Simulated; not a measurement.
# Rutile MnF₂

These are PBEsol (PAW) values and carry that method's errors.

Numerical settings: plane-wave cutoff 500 eV, 8×8×12 k mesh (along the axes of the cell as run), Fermi–Dirac smearing 0.05 eV, ferromagnetic start, spin-polarised with parallel moments, scalar-relativistic PAW data made under PBE. The real ground state of rutile MnF₂ is antiferromagnetic, so the cell, moment and gap here belong to a higher magnetic state.

Cell (relaxed at this level):

```
MnF2
1.0
    4.87086     0.00000     0.00000
    0.00000     4.87086     0.00000
    0.00000     0.00000     3.29415
Mn F
2 4
Direct
  0.00000   0.00000   0.00000
  0.50000   0.50000   0.50000
  0.30516   0.30516   0.00000
  0.69484   0.69484   0.00000
  0.19484   0.80516   0.50000
  0.80516   0.19484   0.50000
```

```
Property                                                              Result
-----------------------------------------------  ---------------------------
magnetic moment (largest site, within a sphere)                      4.17 μB
band gap                                         0.91 eV (on the SCF k mesh)
```

Measured, for comparison: band gap 9.9 eV (temperature not stated, no zero-point or thermal correction, the source doubts the polymorph; as tabulated in Das and Bazhirov (2019), arXiv:1808.05325). Computed (rounded) less measured: band gap -8.99 eV, which includes the effect of the ferromagnetic order as well as PBEsol's own error.

Moments are spin moments.

Computed values are for the static lattice.
